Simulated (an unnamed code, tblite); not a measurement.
# The cluster Ti₃H+: one state, many levels, part 2 of 2

How do method and basis change the picture of the cluster Ti₃H+ (singlet)?

unnamed code, Gaussian basis; as each input shows. Earlier steps stand in the parts before.

## (11) PBE-D4/def2-SVP

The input, in.yaml:

```yaml
crystal:
  periodic: [false, false, false]
  atoms:
    - {symbol: Ti, position_ang: [0.331674, 1.030337, 0.671175]}
    - {symbol: Ti, position_ang: [-1.376698, 0.738626, -0.921809]}
    - {symbol: Ti, position_ang: [-0.068416, -1.171445, -0.495383]}
    - {symbol: H, position_ang: [1.113450, -0.597518, 0.746027]}
basis:
  gaussian: {orbitals: def2-SVP, initial_orbitals: start.molden}
total_charge: 1
hamiltonian: {xc: pbe, dispersion: d4}
scf: {omitted_lower_state_checks: [starts]}
output: {orbitals: {seedname: orbitals}}
```

Launch:

```
$ dft run in.yaml --threads 4 --pin off --events-out ev --progress --plain --max-ram 3916MiB
```

Output:

```text
Functional definition: PBE
  name "PBE"
  cite "Perdew, Burke & Ernzerhof, Phys. Rev. Lett. 77, 3865 (1996) doi:10.1103/PhysRevLett.77.3865"
  parent pbe
  parameter kappa = 0.804
  parameter beta = 0.06672455060314922
  exchange = pbe_x(kappa = kappa, mu = beta*pi^2/3)
  correlation = pbe_c(beta = beta)
these checks for a lower state are left out or cut short: starts
1198 factors; their error is unknown
mean field evaluation 1: about -69323.3573 eV, gradient 1.0e1 eV
mean field evaluation 2: about -69323.7730 eV, gradient 3.9e-1 eV
mean field evaluation 4: about -69323.7423 eV, gradient 2.3e-1 eV
mean field evaluation 8: about -69323.7425 eV, gradient 1.2e-5 eV
mean field evaluation 16: about -69323.7425 eV, gradient 3.4e-5 eV
mean field -69323.74245504 eV, -2547.6005459026 hartree, gradient 7.6e-6 eV, S^2 0.000000; 0 other end points of the search recorded, 0 dependent functions left out
reference -69323.74251075 eV, -2547.6005479499 hartree; 33, 33 occupied and 65, 65 virtual orbitals, 1198 factors
Total energy: -69323.85465096 eV, -2547.6046690264 hartree
Checks for a lower state left out: starts
```

Run time: 2.7 s. Hardware: 4 threads of Intel Xeon Platinum 8175M at 2.50GHz, shared host.

From the report: HOMO -7.72 eV, LUMO -7.59 eV.

## (12) PBE0-D4/def2-SVP

in.yaml: that of step 11 with these lines changed.

```diff
@@ -10,3 +10,3 @@
 total_charge: 1
-hamiltonian: {xc: pbe, dispersion: d4}
+hamiltonian: {xc: pbe0, dispersion: d4}
 scf: {omitted_lower_state_checks: [starts]}
```

The command is unchanged.

Output (excerpt; [...] marks lines left out):

```text
Functional definition: PBE0
  name "PBE0"
  cite "Adamo & Barone, J. Chem. Phys. 110, 6158 (1999) doi:10.1063/1.478522"
  cite "Perdew, Burke & Ernzerhof, Phys. Rev. Lett. 77, 3865 (1996) doi:10.1103/PhysRevLett.77.3865"
  parent pbe
[...]
1106 factors; integrals over basis functions are off by at most 9.2e-4 eV
[...]
mean field -69323.11592252 eV, -2547.5775212568 hartree, gradient 3.3e-6 eV, S^2 0.000000; 0 other end points of the search recorded, 0 dependent functions left out
reference -69323.11596419 eV, -2547.5775227884 hartree; 33, 33 occupied and 65, 65 virtual orbitals, 1106 factors
Total energy: -69323.21071350 eV, -2547.5810047612 hartree
Checks for a lower state left out: starts
```

Run time: 4.7 s. Hardware: 4 threads of Intel Xeon Platinum 8175M at 2.50GHz, shared host.

From the report: HOMO -8.40 eV, LUMO -6.18 eV.

## (13) HF/6-31G

in.yaml: that of step 12 with these lines changed.

```diff
@@ -8,5 +8,5 @@
 basis:
-  gaussian: {orbitals: def2-SVP, initial_orbitals: start.molden}
+  gaussian: {orbitals: 6-31G}
 total_charge: 1
-hamiltonian: {xc: pbe0, dispersion: d4}
+hamiltonian: {xc: hf}
 scf: {omitted_lower_state_checks: [starts]}
```

Launched as before.

Output:

```text
Functional definition: HF
  name "HF"
  cite "Fock, Z. Phys. 61, 126 (1930) doi:10.1007/BF01340294"
  parent pbe
  exchange = exact_x
  correlation = 0
these checks for a lower state are left out or cut short: starts
1244 factors; integrals over basis functions are off by at most 9.1e-4 eV
mean field evaluation 1: about -69248.9885 eV, gradient 3.0e1 eV
mean field evaluation 2: about -69248.9939 eV, gradient 3.0e1 eV
mean field evaluation 4: about -69250.1953 eV, gradient 2.8e1 eV
mean field evaluation 8: about -69252.8910 eV, gradient 3.9e0 eV
mean field evaluation 16: about -69254.6898 eV, gradient 2.3e-1 eV
mean field evaluation 32: about -69254.7956 eV, gradient 5.2e-5 eV
mean field -69254.79564075 eV, -2545.0667972111 hartree, gradient 4.3e-6 eV, S^2 0.000000; 0 other end points of the search recorded, 0 dependent functions left out
reference -69254.79564075 eV, -2545.0667972111 hartree; 33, 33 occupied and 56, 56 virtual orbitals, 1244 factors
Total energy: -69254.79564075 eV, -2545.0667972111 hartree
Checks for a lower state left out: starts
```

Wall time 4.9 s (4 threads of Intel Xeon Platinum 8175M at 2.50GHz, shared host).

Report: HOMO -10.29 eV, LUMO -4.28 eV.

## (14) B3LYP-D4/6-31G

in.yaml: that of step 13 with these lines changed.

```diff
@@ -10,3 +10,3 @@
 total_charge: 1
-hamiltonian: {xc: hf}
+hamiltonian: {xc: {name: B3LYP}, dispersion: d4}
 scf: {omitted_lower_state_checks: [starts]}
```

The command is unchanged.

Output (excerpt; [...] marks lines left out):

```text
Functional definition: B3LYP
  name "B3LYP"
  cite "Stephens, Devlin, Chabalowski & Frisch, J. Phys. Chem. 98, 11623 (1994) doi:10.1021/j100096a001"
  cite "Becke, Phys. Rev. A 38, 3098 (1988) doi:10.1103/PhysRevA.38.3098"
  cite "Lee, Yang & Parr, Phys. Rev. B 37, 785 (1988) doi:10.1103/PhysRevB.37.785"
  cite "Vosko, Wilk & Nusair, Can. J. Phys. 58, 1200 (1980) doi:10.1139/p80-159"
[...]
1244 factors; integrals over basis functions are off by at most 9.1e-4 eV
[...]
mean field -69344.61683619 eV, -2548.3676652605 hartree, gradient 2.3e-5 eV, S^2 0.000000; 0 other end points of the search recorded, 0 dependent functions left out
reference -69344.61705223 eV, -2548.3676731998 hartree; 33, 33 occupied and 56, 56 virtual orbitals, 1244 factors
Total energy: -69344.80472538 eV, -2548.3745700608 hartree
Checks for a lower state left out: starts
```

It took 7 s on 4 threads of Intel Xeon Platinum 8175M at 2.50GHz, shared host.

HOMO -8.37 eV, LUMO -6.54 eV.

## (15) CCSD(T)/def2-TZVPP

in.yaml: that of step 14 with these lines changed.

```diff
@@ -8,5 +8,5 @@
 basis:
-  gaussian: {orbitals: 6-31G}
+  gaussian: {orbitals: def2-TZVPP, initial_orbitals: start.molden}
 total_charge: 1
-hamiltonian: {xc: {name: B3LYP}, dispersion: d4}
+correlation: {method: ccsd_t}
 scf: {omitted_lower_state_checks: [starts]}
```

Launched as before.

Output (excerpt; [...] marks lines left out):

```text
Functional definition: HF
  name "HF"
  cite "Fock, Z. Phys. 61, 126 (1930) doi:10.1007/BF01340294"
  parent pbe
[...]
1403 factors; integrals over basis functions are off by at most 6.0e-4 eV
[...]
mean field -69260.86469545 eV, -2545.2898308574 hartree, gradient 3.5e-6 eV, S^2 0.000000; 2 other end points of the search recorded, 0 dependent functions left out; unrestricted orbitals would lower it
[...]
determinant -69260.86469545 eV, -2545.2898308574 hartree, with singles and doubles -69294.20304090 eV, -2546.5149924555 hartree
determinant -69259.72589409 eV, -2545.2479806795 hartree, with singles and doubles -69292.80762782 eV, -2546.4637119704 hartree
determinant -69258.86359368 eV, -2545.2162917239 hartree, with singles and doubles -69291.50925600 eV, -2546.4159976862 hartree
unrestricted determinant -69264.49907768 eV, -2545.4233919412 hartree, S^2 4.1171
15 core orbitals not correlated: weight in the atoms' cores, before any rotation towards them, 1.000 or more for the frozen orbitals, at most 0.000 for the correlated occupied ones
reference -69260.86469545 eV, -2545.2898308574 hartree; 18, 18 occupied and 173, 173 virtual orbitals, 1403 factors
second order -31.15902262 eV of doubles, -0.00000000 eV of singles
cycle   1  -33.16276561 eV  change    -1.3e0 eV  update   9.8e-2
[...]
cycle  33  -34.36975391 eV  change    1.6e-5 eV  update   3.6e-5
perturbative correction -5.58088462 eV, -0.2050937271 hartree
WARN: the results are in doubt because among natural orbitals the method converges to other amplitudes
Total energy: -69300.81533399 eV, -2546.7579897442 hartree
In doubt: among natural orbitals the method converges to other amplitudes
Checks for a lower state left out: starts
```

It took 6 min on 4 threads of Intel Xeon Platinum 8175M at 2.50GHz, shared host; peak memory 3 GiB.

Report: Hartree-Fock HOMO -10.53 eV, LUMO -4.23 eV; T1 0.191. Doubts: state flagged by the program, large T1 diagnostic, restricted state is unstable towards broken spin symmetry.

## (16) MP2/def2-TZVP

in.yaml: that of step 15 with these lines changed.

```diff
@@ -8,5 +8,5 @@
 basis:
-  gaussian: {orbitals: def2-TZVPP, initial_orbitals: start.molden}
+  gaussian: {orbitals: def2-TZVP, initial_orbitals: start.molden}
 total_charge: 1
-correlation: {method: ccsd_t}
+correlation: {method: mp2}
 scf: {omitted_lower_state_checks: [starts]}
```

Same command.

Output (excerpt; [...] marks lines left out):

```text
Functional definition: HF
  name "HF"
  cite "Fock, Z. Phys. 61, 126 (1930) doi:10.1007/BF01340294"
  parent pbe
[...]
1256 factors; integrals over basis functions are off by at most 9.0e-4 eV
[...]
mean field -69260.62158101 eV, -2545.2808965668 hartree, gradient 2.4e-6 eV, S^2 0.000000; 0 other end points of the search recorded, 0 dependent functions left out; unrestricted orbitals would lower it
unrestricted determinant -69264.12380169 eV, -2545.4096008028 hartree, S^2 4.0199
15 core orbitals not correlated: weight in the atoms' cores, before any rotation towards them, 1.000 or more for the frozen orbitals, at most 0.000 for the correlated occupied ones
reference -69260.62158101 eV, -2545.2808965668 hartree; 18, 18 occupied and 108, 108 virtual orbitals, 1256 factors
second order -27.01677257 eV of doubles, -0.00000000 eV of singles
Total energy: -69287.63835358 eV, -2546.2737446460 hartree
Checks for a lower state left out: starts
```

It took 32 s on 4 threads of Intel Xeon Platinum 8175M at 2.50GHz, shared host.

Report: Hartree-Fock HOMO -10.50 eV, LUMO -4.16 eV. Doubts: restricted state is unstable towards broken spin symmetry.

## (17) RPA/def2-TZVP

in.yaml: that of step 16 with these lines changed.

```diff
@@ -10,4 +10,4 @@
 total_charge: 1
-correlation: {method: mp2}
+hamiltonian: {xc: pbe}
+correlation: {method: rpa}
 scf: {omitted_lower_state_checks: [starts]}
-output: {orbitals: {seedname: orbitals}}
```

Same command.

Output (excerpt; [...] marks lines left out):

```text
Functional definition: PBE
  name "PBE"
  cite "Perdew, Burke & Ernzerhof, Phys. Rev. Lett. 77, 3865 (1996) doi:10.1103/PhysRevLett.77.3865"
  parent pbe
[...]
1256 factors; integrals over basis functions are off by at most 9.0e-4 eV
[...]
mean field -69332.98348981 eV, -2547.9401476663 hartree, gradient 2.3e-6 eV, S^2 0.000000; 0 other end points of the search recorded, 0 dependent functions left out; unrestricted orbitals would lower it
[...]
unrestricted determinant -69265.83857353 eV, -2545.4726175057 hartree, S^2 4.2570
15 core orbitals not correlated: weight in the atoms' cores, before any rotation towards them, 1.000 or more for the frozen orbitals, at most 0.000 for the correlated occupied ones
reference -69253.95859228 eV, -2545.0360362471 hartree; 18, 18 occupied and 108, 108 virtual orbitals, 1256 factors
Total energy: -69304.84103323 eV, -2546.9059314626 hartree
Checks for a lower state left out: starts
```

Wall time 22 s (4 threads of Intel Xeon Platinum 8175M at 2.50GHz, shared host); peak memory 0.55 GiB.

 Doubts: restricted state is unstable towards broken spin symmetry.

## (18) Levels side by side

| level | functions | HOMO (eV) | LUMO (eV) | gap (eV) | time |
| --- | --- | --- | --- | --- | --- |
| HF/6-31G | 89 | -10.29 | -4.28 | 6.01 | 4.9 s |
| HF/def2-TZVP | 141 | -10.50 | -4.16 | 6.34 | 13 s |
| PBE-D4/def2-SVP | 98 | -7.72 | -7.59 | 0.14 | 2.7 s |
| PBE-D4/def2-TZVP | 141 | -7.98 | -7.86 | 0.12 | 4.6 s |
| r2SCAN-D4/def2-TZVP | 141 | -7.92 | -7.49 | 0.42 | 8 s |
| B97M-V/def2-TZVP | 141 | -8.05 | -7.47 | 0.58 | 15 s |
| B3LYP-D4/6-31G | 89 | -8.37 | -6.54 | 1.82 | 7 s |
| B3LYP-D4/def2-TZVP | 141 | -8.58 | -6.75 | 1.83 | 8 s |
| PBE0-D4/def2-SVP | 98 | -8.40 | -6.18 | 2.22 | 4.7 s |
| PBE0-D4/def2-TZVP | 141 | -8.61 | -6.43 | 2.18 | 12 s |
| BHLYP-D4/def2-TZVP | 141 | -9.42 | -5.73 | 3.69 | 15 s |
| ωB97M-V/def2-TZVP | 141 | -10.46 | -4.77 | 5.69 | 57 s |

The pieces so far (eV):

| basis | HF | MP2 correlation | CCSD correlation | (T) | total |
| --- | --- | --- | --- | --- | --- |
| def2-TZVPP | -69260.8647 | -31.1590 | -34.3698 | -5.5809 | -69300.8153 |
| def2-TZVP | -69260.6216 | -27.0168 |  |  | -69287.6384 (MP2) |

## (19) Summary of results

The summary covers parts 1 to 2.

```
                                                                  quantity                           value
gap in def2-TZVP, named functionals and Hartree-Fock, smallest and largest  0.12 eV (PBE-D4), 6.34 eV (HF)
                                    correlation energy, CCSD(T)/def2-TZVPP                       -39.95 eV
                                         correlation energy, MP2/def2-TZVP                       -27.02 eV
                           PBE0 total energy, smallest basis above largest   9.13 eV (def2-SVP, def2-TZVP)
```

**Reading.** Over the named functionals and Hartree-Fock in def2-TZVP the gap runs from 0.12 eV (PBE-D4) to 6.34 eV (HF); exact exchange widens it. Notes on CCSD(T)/def2-TZVPP and its Hartree-Fock reference, which MP2 shares: large T1 diagnostic, restricted state is unstable towards broken spin symmetry, state flagged by the program.

The slowest run with a step of its own, CCSD(T)/def2-TZVPP, took 6 min; the quickest functional in def2-TZVP took 4.6 s (shared host).
